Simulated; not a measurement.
System: cubic perovskite SrTiO3 (cubic form, which distorts at low temperature). Method: PBE (PAW).

Run with plane-wave cutoff 520 eV, 10×10×10 k mesh, Fermi–Dirac smearing 0.01 eV, no spin polarisation, scalar-relativistic PAW data made under PBE.

Pressure at four volumes; x = ln(V/12.199 Å³). One pressure is withheld.

| V (Å³/atom) | x | P (GPa) |
|---|---|---|
| 11.467 | -0.0619 | ? |
| 11.711 | -0.0408 | 7.61 |
| 12.199 | 0.0000 | 0.00 |
| 12.931 | 0.0583 | -8.72 |

### Question
Pass a parabola P(x) through the three rows shown, estimate the bulk modulus and its pressure derivative near zero pressure, and predict the withheld pressure.

### Answer
Slopes between the rows: (0.00 − (7.61))/(0.0000 − (-0.0408)) = -186.52 and (-8.72 − (0.00))/(0.0583 − (0.0000)) = -149.57 GPa. Their difference over the span 0.0991 is c = 36.95/0.0991 = 372.9 GPa, so P(x) = 7.61 + (-186.52)(x − (-0.0408)) + 372.9 (x − (-0.0408))(x − (0.0000)). At the middle row B = −dP/dx = −[-186.52 + 372.9 × 0.0408] = 171.3 GPa, and B′ = dB/dP = 2c/B = 4.4. At x = -0.0619 the parabola gives 12.03 GPa; the run gives 12.07 GPa. The Birch–Murnaghan fit to the energies at all volumes has B0 = 170 GPa and B′ = 4.4.

Measured, for comparison: bulk modulus 172 GPa (room temperature, no zero-point or thermal correction, Murnaghan fit, sources range from 165 to 179; as tabulated in Guennou et al. (2010), arXiv:0910.0710). Computed less measured: bulk modulus -1.2 % (inside the range of the sources held).

Note: the relaxation could not lower the start's symmetry, so the cell can be a saddle point above a distorted one.

The program is a quantum-chemistry and plane-wave code.
